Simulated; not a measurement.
# Benzene (C₆H₆): one molecule under many settings

Aim: run benzene (C₆H₆) under a spread of inputs, and see what each costs and gives.

Method: the settings change from run to run; program: unnamed code, Gaussian basis.

**1. The relaxed structure**

An earlier PBE0-D4 in a triple-zeta def2 set relaxation fixed the geometry.

SMILES `c1ccccc1`, 12 atoms, charge 0, spin multiplicity 1.

Atoms are counted from 1 here; the program's logs count them from 0.

Bond lengths: C1–C2 1.387 Å, C1–C6 1.387 Å, C1–H7 1.084 Å, C2–C3 1.387 Å, C2–H8 1.084 Å, C3–C4 1.387 Å, C3–H9 1.084 Å, C4–C5 1.387 Å, C4–H10 1.084 Å, C5–C6 1.387 Å, C5–H11 1.084 Å, C6–H12 1.084 Å. Angles: C2–C1–C6 120.0°, C2–C1–H7 120.0°, C6–C1–H7 120.0°, C1–C2–C3 120.0°, C1–C2–H8 120.0°, C3–C2–H8 120.0°, C2–C3–C4 120.0°, C2–C3–H9 120.0°, C4–C3–H9 120.0°, C3–C4–C5 120.0°, C3–C4–H10 120.0°, C5–C4–H10 120.0°, C4–C5–C6 120.0°, C4–C5–H11 120.0°, C6–C5–H11 120.0°, C1–C6–C5 120.0°, C1–C6–H12 120.0°, C5–C6–H12 120.0°.

**2. CAM-B3LYP/cc-pVTZ**

This run has atoms shaken by 0.08 Å, a grid of angular degree 47, D3(BJ) with three-body dispersion.

Contents of in.yaml:

```yaml
crystal:
  periodic: [false, false, false]
  atoms:
    - {symbol: C, position_ang: [-0.780729, -1.082669, 0.449886]}
    - {symbol: C, position_ang: [0.377321, -0.781260, 1.106242]}
    - {symbol: C, position_ang: [1.206669, 0.144577, 0.698802]}
    - {symbol: C, position_ang: [0.912622, 0.901352, -0.455420]}
    - {symbol: C, position_ang: [-0.375133, 0.940163, -1.055713]}
    - {symbol: C, position_ang: [-1.249900, -0.178899, -0.635970]}
    - {symbol: H, position_ang: [-1.631732, -1.664250, 0.795174]}
    - {symbol: H, position_ang: [0.680517, -1.444112, 1.811604]}
    - {symbol: H, position_ang: [2.365457, 0.253434, 1.121921]}
    - {symbol: H, position_ang: [1.534022, 1.904737, -0.711605]}
    - {symbol: H, position_ang: [-0.612846, 1.500249, -1.872888]}
    - {symbol: H, position_ang: [-2.244994, -0.262387, -1.082068]}
basis:
  gaussian: {orbitals: cc-pVTZ, final_grid: {core_spheres: 20, valence_spheres: 16, degree: 47}}
hamiltonian: {xc: {name: CAM-B3LYP}, dispersion: d3bjatm}
```

Run with:

```console
$ dft run in.yaml --threads 4 --pin off --events-out ev --progress --plain --max-ram 10444MiB
```

What it wrote:

```text
Functional definition: CAM-B3LYP
  name "CAM-B3LYP"
  cite "Yanai, Tew & Handy, Chem. Phys. Lett. 393, 51 (2004) doi:10.1016/j.cplett.2004.06.011"
  cite "Iikura, Tsuneda, Yanai & Hirao, J. Chem. Phys. 115, 3540 (2001) doi:10.1063/1.1383587"
  cite "Becke, Phys. Rev. A 38, 3098 (1988) doi:10.1103/PhysRevA.38.3098"
  cite "Lee, Yang & Parr, Phys. Rev. B 37, 785 (1988) doi:10.1103/PhysRevB.37.785"
  cite "Vosko, Wilk & Nusair, Can. J. Phys. 58, 1200 (1980) doi:10.1139/p80-159"
  parameter alpha = 0.19
  parameter beta = 0.46
  parameter omega = 0.33/bohr
  parameter ac = 0.81
  # Exact exchange under (alpha + beta erf(omega r))/r, Becke's under what is left of 1/r.
  exchange = (1 - alpha - beta)*b88_x + beta*b88_x_sr(omega) + alpha*exact_x + beta*exact_x_lr(omega)
  correlation = (1 - ac)*vwn5_c + ac*lyp_c
1344 factors; their error is unknown
360 factors; integrals over basis functions are off by at most 1.1e-5 eV
mean field evaluation 1: about -6310.0986 eV, gradient 5.1e1 eV
mean field evaluation 2: about -6311.0512 eV, gradient 4.7e1 eV
mean field evaluation 4: about -6316.2785 eV, gradient 3.1e0 eV
mean field evaluation 8: about -6316.2879 eV, gradient 6.2e-2 eV
mean field evaluation 16: about -6316.2879 eV, gradient 5.2e-5 eV
mean field -6316.28793267 eV, -232.1193001917 hartree, gradient 5.2e-5 eV, S^2 0.000000; 0 other end points of the search recorded, 0 dependent functions left out
reference -6316.28806326 eV, -232.1193049911 hartree; 21, 21 occupied and 243, 243 virtual orbitals, 1344 factors
Total energy: -6316.51235484 eV, -232.1275475545 hartree
```

Run time: 3.9 s. Hardware: 4 threads of Arm Neoverse V1, shared host; peak memory 0.64 GiB.

**3. B3LYP5/def2-TZVP**

Options: charge +1, multiplicity 2, restricted open-shell orbitals, a point charge of 2.00 e beside it, high accuracy.

Contents of in.yaml:

```yaml
crystal:
  periodic: [false, false, false]
  atoms:
    - {symbol: C, position_ang: [-0.870064, -0.988192, 0.437589]}
    - {symbol: C, position_ang: [0.374174, -0.845269, 1.034691]}
    - {symbol: C, position_ang: [1.244249, 0.142928, 0.597091]}
    - {symbol: C, position_ang: [0.870077, 0.988186, -0.437610]}
    - {symbol: C, position_ang: [-0.374155, 0.845257, -1.034716]}
    - {symbol: C, position_ang: [-1.244234, -0.142933, -0.597112]}
    - {symbol: H, position_ang: [-1.549934, -1.760354, 0.779579]}
    - {symbol: H, position_ang: [0.666483, -1.505776, 1.843208]}
    - {symbol: H, position_ang: [2.216478, 0.254662, 1.063676]}
    - {symbol: H, position_ang: [1.549927, 1.760373, -0.779583]}
    - {symbol: H, position_ang: [-0.666491, 1.505792, -1.843202]}
    - {symbol: H, position_ang: [-2.216500, -0.254665, -1.063620]}
basis:
  gaussian: {orbitals: def2-TZVP, point_charges: [{charge: 2.00, position_ang: [6.910, 0.309, -0.513]}]}
total_charge: 1
magnetization: {spin_polarized: false, initial_magnetization: 1}
hamiltonian: {xc: {name: B3LYP5}}
accuracy: high
output: {forces: true}
```

Same command.

What it wrote:

```text
Functional definition: B3LYP5
  name "B3LYP5"
  cite "Stephens, Devlin, Chabalowski & Frisch, J. Phys. Chem. 98, 11623 (1994) doi:10.1021/j100096a001"
  cite "Becke, Phys. Rev. A 38, 3098 (1988) doi:10.1103/PhysRevA.38.3098"
  cite "Lee, Yang & Parr, Phys. Rev. B 37, 785 (1988) doi:10.1103/PhysRevB.37.785"
  cite "Vosko, Wilk & Nusair, Can. J. Phys. 58, 1200 (1980) doi:10.1139/p80-159"
  parameter a0 = 0.2
  parameter ax = 0.72
  parameter ac = 0.81
  exchange = (1 - a0 - ax)*slater_x + ax*b88_x + a0*exact_x
  correlation = (1 - ac)*vwn5_c + ac*lyp_c
4123 factors; integrals over basis functions are off by at most 5.2e-9 eV
mean field evaluation 1: about -6290.9016 eV, gradient 7.4e1 eV
mean field evaluation 2: about -6291.2328 eV, gradient 7.4e1 eV
mean field evaluation 4: about -6303.9490 eV, gradient 1.8e1 eV
mean field evaluation 8: about -6304.6895 eV, gradient 3.4e0 eV
mean field evaluation 16: about -6304.7366 eV, gradient 7.0e-1 eV
mean field evaluation 32: about -6304.4174 eV, gradient 9.9e0 eV
mean field evaluation 64: about -6304.6587 eV, gradient 1.3e-1 eV
mean field -6304.74048992 eV, -231.6949394980 hartree, gradient 2.9e-8 eV, S^2 0.750000; 4 other end points of the search recorded, 0 dependent functions left out
the calculation of the forces begins
reference -6304.74053177 eV, -231.6949410360 hartree; 21, 20 occupied and 201, 202 virtual orbitals, 4123 factors
Total energy: -6304.74053177 eV, -231.6949410360 hartree
Atom 0 at    -0.870064    -0.988192     0.437589 Å, force    -1.984131     0.056267    -1.206961 eV/Å
Atom 1 at     0.374174    -0.845269     1.034691 Å, force     0.563496    -0.585223     0.938616 eV/Å
Atom 2 at     1.244249     0.142928     0.597091 Å, force     0.942883     1.589833    -1.066527 eV/Å
Atom 3 at     0.870077     0.988186    -0.437610 Å, force     2.232637    -0.217690     1.490110 eV/Å
Atom 4 at    -0.374155     0.845257    -1.034716 Å, force    -0.948966     0.469417    -0.962832 eV/Å
Atom 5 at    -1.244234    -0.142933    -0.597112 Å, force    -1.012723    -1.393178     0.750683 eV/Å
Atom 6 at    -1.549934    -1.760354     0.779579 Å, force     0.006408     0.033098    -0.007450 eV/Å
Atom 7 at     0.666483    -1.505776     1.843208 Å, force    -0.047588    -0.024909     0.034717 eV/Å
Atom 8 at     2.216478     0.254662     1.063676 Å, force    -0.141474     0.019624     0.068504 eV/Å
Atom 9 at     1.549927     1.760373    -0.779583 Å, force    -0.124459     0.023080     0.013903 eV/Å
Atom 10 at    -0.666491     1.505792    -1.843202 Å, force    -0.040253     0.020692    -0.019241 eV/Å
Atom 11 at    -2.216500    -0.254665    -1.063620 Å, force     0.033251     0.008013     0.028870 eV/Å
Dipole moment:    -0.386771    -0.065041    -0.027778 e Å
```

It took 94 s on 4 threads of Arm Neoverse V1, shared host; peak memory 1.7 GiB.

Largest force 2.693 eV/Å.

**4. wPBEh/6-31++G****

Set apart from the defaults: atoms shaken by 0.03 Å.

Contents of in.yaml:

```yaml
crystal:
  periodic: [false, false, false]
  atoms:
    - {symbol: C, position_ang: [-0.909445, -0.975204, 0.446403]}
    - {symbol: C, position_ang: [0.395295, -0.868042, 1.087170]}
    - {symbol: C, position_ang: [1.251241, 0.163225, 0.601492]}
    - {symbol: C, position_ang: [0.847773, 0.966307, -0.466196]}
    - {symbol: C, position_ang: [-0.414812, 0.892314, -1.086080]}
    - {symbol: C, position_ang: [-1.187144, -0.082809, -0.568956]}
    - {symbol: H, position_ang: [-1.589405, -1.747868, 0.781079]}
    - {symbol: H, position_ang: [0.698652, -1.492630, 1.824406]}
    - {symbol: H, position_ang: [2.225104, 0.236619, 1.035548]}
    - {symbol: H, position_ang: [1.513338, 1.738293, -0.843577]}
    - {symbol: H, position_ang: [-0.695611, 1.526398, -1.868661]}
    - {symbol: H, position_ang: [-2.232888, -0.219244, -1.081688]}
basis:
  gaussian: {orbitals: "6-31++G**"}
hamiltonian: {xc: {name: wPBEh}}
```

Same command.

What it wrote:

```text
Functional definition: wPBEh
  name "wPBEh"
  cite "Heyd, Scuseria & Ernzerhof, J. Chem. Phys. 118, 8207 (2003) doi:10.1063/1.1564060"
  cite "Krukau, Vydrov, Izmaylov & Scuseria, J. Chem. Phys. 125, 224106 (2006) doi:10.1063/1.2404663"
  cite "Heyd & Scuseria, J. Chem. Phys. 120, 7274 (2004) doi:10.1063/1.1668634"
  cite "Ernzerhof & Perdew, J. Chem. Phys. 109, 3313 (1998) doi:10.1063/1.476928"
  cite "Perdew, Burke & Ernzerhof, Phys. Rev. Lett. 77, 3865 (1996) doi:10.1103/PhysRevLett.77.3865"
  parent pbe
  parameter a = 0.25
  parameter omega = 0.11/bohr
  exchange = wpbe_x - a*pbe_x_sr(omega) + a*exact_x_sr(omega)
  correlation = pbe_c
1578 factors; their error is unknown
154 factors; integrals over basis functions are off by at most 8.6e-7 eV
mean field evaluation 1: about -6301.1157 eV, gradient 6.5e1 eV
mean field evaluation 2: about -6293.4788 eV, gradient 8.5e1 eV
mean field evaluation 4: about -6312.4197 eV, gradient 6.0e0 eV
mean field evaluation 8: about -6312.4619 eV, gradient 3.7e-1 eV
mean field evaluation 16: about -6312.4622 eV, gradient 5.7e-5 eV
mean field -6312.46218430 eV, -231.9787065323 hartree, gradient 5.7e-5 eV, S^2 0.000000; 0 other end points of the search recorded, 0 dependent functions left out
reference -6312.46227585 eV, -231.9787098970 hartree; 21, 21 occupied and 129, 129 virtual orbitals, 1578 factors
Total energy: -6312.46227585 eV, -231.9787098970 hartree
```

Wall time 2 s (4 threads of Arm Neoverse V1, shared host); peak memory 0.3 GiB.

**5. CAM-B3LYP/cc-pVTZ**

Set apart from the defaults: charge -1, multiplicity 2.

Contents of in.yaml:

```yaml
crystal:
  periodic: [false, false, false]
  atoms:
    - {symbol: C, position_ang: [-0.870064, -0.988192, 0.437589]}
    - {symbol: C, position_ang: [0.374174, -0.845269, 1.034691]}
    - {symbol: C, position_ang: [1.244249, 0.142928, 0.597091]}
    - {symbol: C, position_ang: [0.870077, 0.988186, -0.437610]}
    - {symbol: C, position_ang: [-0.374155, 0.845257, -1.034716]}
    - {symbol: C, position_ang: [-1.244234, -0.142933, -0.597112]}
    - {symbol: H, position_ang: [-1.549934, -1.760354, 0.779579]}
    - {symbol: H, position_ang: [0.666483, -1.505776, 1.843208]}
    - {symbol: H, position_ang: [2.216478, 0.254662, 1.063676]}
    - {symbol: H, position_ang: [1.549927, 1.760373, -0.779583]}
    - {symbol: H, position_ang: [-0.666491, 1.505792, -1.843202]}
    - {symbol: H, position_ang: [-2.216500, -0.254665, -1.063620]}
basis:
  gaussian: {orbitals: cc-pVTZ}
total_charge: -1
magnetization: {spin_polarized: true, initial_magnetization: 1}
hamiltonian: {xc: {name: CAM-B3LYP}}
output: {forces: true}
```

Launched as before.

What it wrote:

```text
Functional definition: CAM-B3LYP
  name "CAM-B3LYP"
  cite "Yanai, Tew & Handy, Chem. Phys. Lett. 393, 51 (2004) doi:10.1016/j.cplett.2004.06.011"
  cite "Iikura, Tsuneda, Yanai & Hirao, J. Chem. Phys. 115, 3540 (2001) doi:10.1063/1.1383587"
  cite "Becke, Phys. Rev. A 38, 3098 (1988) doi:10.1103/PhysRevA.38.3098"
  cite "Lee, Yang & Parr, Phys. Rev. B 37, 785 (1988) doi:10.1103/PhysRevB.37.785"
  cite "Vosko, Wilk & Nusair, Can. J. Phys. 58, 1200 (1980) doi:10.1139/p80-159"
  parameter alpha = 0.19
  parameter beta = 0.46
  parameter omega = 0.33/bohr
  parameter ac = 0.81
  # Exact exchange under (alpha + beta erf(omega r))/r, Becke's under what is left of 1/r.
  exchange = (1 - alpha - beta)*b88_x + beta*b88_x_sr(omega) + alpha*exact_x + beta*exact_x_lr(omega)
  correlation = (1 - ac)*vwn5_c + ac*lyp_c
1344 factors; their error is unknown
359 factors; integrals over basis functions are off by at most 1.1e-5 eV
mean field evaluation 1: about -6312.3247 eV, gradient 2.9e1 eV
mean field evaluation 2: about -6312.8569 eV, gradient 2.8e1 eV
mean field evaluation 4: about -6316.4499 eV, gradient 5.3e-1 eV
mean field evaluation 8: about -6316.4517 eV, gradient 3.0e-2 eV
mean field evaluation 16: about -6316.4372 eV, gradient 7.2e-3 eV
mean field evaluation 32: about -6316.4403 eV, gradient 7.0e-6 eV
mean field evaluation 64: about -6316.4385 eV, gradient 1.6e-1 eV
mean field -6316.44031392 eV, -232.1249000996 hartree, gradient 2.4e-6 eV, S^2 0.765286; 8 other end points of the search recorded, 0 dependent functions left out
the calculation of the forces begins
reference -6316.44045754 eV, -232.1249053776 hartree; 22, 21 occupied and 242, 243 virtual orbitals, 1344 factors
Total energy: -6316.44045754 eV, -232.1249053776 hartree
Atom 0 at    -0.870064    -0.988192     0.437589 Å, force     0.300248     0.340884    -0.150729 eV/Å
Atom 1 at     0.374174    -0.845269     1.034691 Å, force    -1.582791    -2.073861     1.061978 eV/Å
Atom 2 at     1.244249     0.142928     0.597091 Å, force     1.934738     1.921030    -0.706990 eV/Å
Atom 3 at     0.870077     0.988186    -0.437610 Å, force    -0.300085    -0.340764     0.150853 eV/Å
Atom 4 at    -0.374155     0.845257    -1.034716 Å, force     1.582510     2.073868    -1.062131 eV/Å
Atom 5 at    -1.244234    -0.142933    -0.597112 Å, force    -1.934827    -1.921302     0.707245 eV/Å
Atom 6 at    -1.549934    -1.760354     0.779579 Å, force    -0.053747    -0.060951     0.026838 eV/Å
Atom 7 at     0.666483    -1.505776     1.843208 Å, force    -0.042929    -0.053433     0.026086 eV/Å
Atom 8 at     2.216478     0.254662     1.063676 Å, force     0.048928     0.050963    -0.020249 eV/Å
Atom 9 at     1.549927     1.760373    -0.779583 Å, force     0.053783     0.060926    -0.026835 eV/Å
Atom 10 at    -0.666491     1.505792    -1.843202 Å, force     0.043015     0.053406    -0.026089 eV/Å
Atom 11 at    -2.216500    -0.254665    -1.063620 Å, force    -0.048844    -0.050767     0.020023 eV/Å
Dipole moment:    -0.000012     0.000015     0.000017 e Å
```

Wall time 44 s (4 threads of Arm Neoverse V1, shared host); peak memory 1.4 GiB.

Largest force 2.817 eV/Å, ⟨S²⟩ 0.765.

**6. rPW86-PBE/def2-mTZVPP**

This run has relativity set to none, high accuracy.

Edit in.yaml of step 5 so:

```diff
@@ -16,6 +16,4 @@
 basis:
-  gaussian: {orbitals: cc-pVTZ}
-total_charge: -1
-magnetization: {spin_polarized: true, initial_magnetization: 1}
-hamiltonian: {xc: {name: CAM-B3LYP}}
-output: {forces: true}
+  gaussian: {orbitals: def2-mTZVPP}
+hamiltonian: {xc: {name: rPW86-PBE}, pseudopotentials: {relativity: none}}
+accuracy: high
```

Same command.

What it wrote:

```text
Functional definition: rPW86-PBE
  name "rPW86-PBE"
  cite "Murray, Lee & Langreth, J. Chem. Theory Comput. 5, 2754 (2009) doi:10.1021/ct900365q"
  cite "Perdew, Burke & Ernzerhof, Phys. Rev. Lett. 77, 3865 (1996) doi:10.1103/PhysRevLett.77.3865"
  parent pbe
  exchange = rpw86_x
  correlation = pbe_c
3225 factors; integrals over basis functions are off by at most 4.1e-9 eV
mean field evaluation 1: about -6320.5228 eV, gradient 7.9e1 eV
mean field evaluation 2: about -6296.8318 eV, gradient 1.3e2 eV
mean field evaluation 4: about -6336.3690 eV, gradient 2.3e0 eV
mean field evaluation 8: about -6336.3770 eV, gradient 1.3e-2 eV
mean field evaluation 16: about -6336.3770 eV, gradient 7.3e-6 eV
mean field -6336.37701254 eV, -232.8575602601 hartree, gradient 2.7e-8 eV, S^2 0.000000; 0 other end points of the search recorded, 0 dependent functions left out
reference -6336.37702516 eV, -232.8575607240 hartree; 21, 21 occupied and 123, 123 virtual orbitals, 3225 factors
Total energy: -6336.37702516 eV, -232.8575607240 hartree
```

It took 9 s on 4 threads of Arm Neoverse V1, shared host; peak memory 0.69 GiB.

**7. PBEsol/def2-mTZVP**

This run has D3(BJ) with three-body dispersion, high accuracy.

Edit in.yaml of step 6 so:

```diff
@@ -16,4 +16,4 @@
 basis:
-  gaussian: {orbitals: def2-mTZVPP}
-hamiltonian: {xc: {name: rPW86-PBE}, pseudopotentials: {relativity: none}}
+  gaussian: {orbitals: def2-mTZVP}
+hamiltonian: {xc: {name: PBEsol}, dispersion: d3bjatm}
 accuracy: high
```

The command is unchanged.

What it wrote:

```text
Functional definition: PBEsol
  name "PBEsol"
  cite "Perdew et al., Phys. Rev. Lett. 100, 136406 (2008) doi:10.1103/PhysRevLett.100.136406"
  cite "Perdew, Burke & Ernzerhof, Phys. Rev. Lett. 77, 3865 (1996) doi:10.1103/PhysRevLett.77.3865"
  parent pbesol
  exchange = pbesol_x
  correlation = pbesol_c
2847 factors; integrals over basis functions are off by at most 3.0e-9 eV
mean field evaluation 1: about -6271.5185 eV, gradient 7.5e1 eV
mean field evaluation 2: about -6251.6928 eV, gradient 1.2e2 eV
mean field evaluation 4: about -6285.7981 eV, gradient 2.2e0 eV
mean field evaluation 8: about -6285.7991 eV, gradient 2.6e-2 eV
mean field evaluation 16: about -6285.7991 eV, gradient 6.1e-6 eV
mean field -6285.79910061 eV, -230.9988562796 hartree, gradient 7.9e-8 eV, S^2 0.000000; 0 other end points of the search recorded, 0 dependent functions left out
reference -6285.79910444 eV, -230.9988564205 hartree; 21, 21 occupied and 111, 111 virtual orbitals, 2847 factors
Total energy: -6285.90966712 eV, -231.0029195240 hartree
```

Wall time 3.6 s (4 threads of Arm Neoverse V1, shared host); peak memory 0.46 GiB.

**8. B3LYP/def2-TZVPP**

Set apart from the defaults: multiplicity 3, a grid of angular degree 23, D4 dispersion, the search for lower states set to off.

Edit in.yaml of step 7 so:

```diff
@@ -16,4 +16,6 @@
 basis:
-  gaussian: {orbitals: def2-mTZVP}
-hamiltonian: {xc: {name: PBEsol}, dispersion: d3bjatm}
-accuracy: high
+  gaussian: {orbitals: def2-TZVPP, final_grid: {core_spheres: 8, valence_spheres: 7, degree: 23}}
+magnetization: {spin_polarized: true, initial_magnetization: 2}
+hamiltonian: {xc: {name: B3LYP}, dispersion: d4}
+scf: {lower_state_search: off}
+output: {forces: true}
```

The command is unchanged.

What it wrote:

```text
Functional definition: B3LYP
  name "B3LYP"
  cite "Stephens, Devlin, Chabalowski & Frisch, J. Phys. Chem. 98, 11623 (1994) doi:10.1021/j100096a001"
  cite "Becke, Phys. Rev. A 38, 3098 (1988) doi:10.1103/PhysRevA.38.3098"
  cite "Lee, Yang & Parr, Phys. Rev. B 37, 785 (1988) doi:10.1103/PhysRevB.37.785"
  cite "Vosko, Wilk & Nusair, Can. J. Phys. 58, 1200 (1980) doi:10.1139/p80-159"
  parameter a0 = 0.2
  parameter ax = 0.72
  parameter ac = 0.81
  exchange = (1 - a0 - ax)*slater_x + ax*b88_x + a0*exact_x
  correlation = (1 - ac)*vwn_rpa_c + ac*lyp_c
these checks for a lower state are left out or cut short: stability, starts, cluster_reference, orbital_swaps, neighbouring_geometries, increment
1434 factors; their error is unknown
mean field evaluation 1: about -6305.6513 eV, gradient 4.9e1 eV
mean field evaluation 2: about -6289.5951 eV, gradient 7.0e1 eV
mean field evaluation 4: about -6317.4994 eV, gradient 7.6e0 eV
mean field evaluation 8: about -6317.8538 eV, gradient 2.2e-1 eV
mean field evaluation 16: about -6317.8388 eV, gradient 3.0e-2 eV
mean field evaluation 32: about -6317.8391 eV, gradient 9.8e-6 eV
mean field -6317.83906254 eV, -232.1763031633 hartree, gradient 9.8e-6 eV, S^2 2.045556; 0 other end points of the search recorded, 0 dependent functions left out
the calculation of the forces begins
reference -6317.83931475 eV, -232.1763124317 hartree; 22, 20 occupied and 248, 250 virtual orbitals, 1434 factors
Total energy: -6318.31241260 eV, -232.1936984572 hartree
Atom 0 at    -0.870064    -0.988192     0.437589 Å, force    -4.517767    -0.575440    -2.113634 eV/Å
Atom 1 at     0.374174    -0.845269     1.034691 Å, force     4.486012     0.454701     2.211138 eV/Å
Atom 2 at     1.244249     0.142928     0.597091 Å, force     0.204784     0.024600     0.097527 eV/Å
Atom 3 at     0.870077     0.988186    -0.437610 Å, force     4.517987     0.575472     2.113708 eV/Å
Atom 4 at    -0.374155     0.845257    -1.034716 Å, force    -4.486323    -0.454717    -2.211296 eV/Å
Atom 5 at    -1.244234    -0.142933    -0.597112 Å, force    -0.204923    -0.024734    -0.097189 eV/Å
Atom 6 at    -1.549934    -1.760354     0.779579 Å, force     0.020507     0.096061    -0.080406 eV/Å
Atom 7 at     0.666483    -1.505776     1.843208 Å, force     0.031454     0.097915    -0.075717 eV/Å
Atom 8 at     2.216478     0.254662     1.063676 Å, force    -0.088357    -0.009826    -0.042873 eV/Å
Atom 9 at     1.549927     1.760373    -0.779583 Å, force    -0.020467    -0.096080     0.080420 eV/Å
Atom 10 at    -0.666491     1.505792    -1.843202 Å, force    -0.031371    -0.097935     0.075724 eV/Å
Atom 11 at    -2.216500    -0.254665    -1.063620 Å, force     0.088464     0.009984     0.042598 eV/Å
Dipole moment:    -0.000009     0.000009     0.000016 e Å
Checks for a lower state left out: stability, starts, cluster_reference, orbital_swaps, neighbouring_geometries, increment
```

It took 6 s on 4 threads of Arm Neoverse V1, shared host; peak memory 0.87 GiB.

Largest force 5.022 eV/Å, dipole 0.00 D, ⟨S²⟩ 2.046.

[end of part 1 of 2]
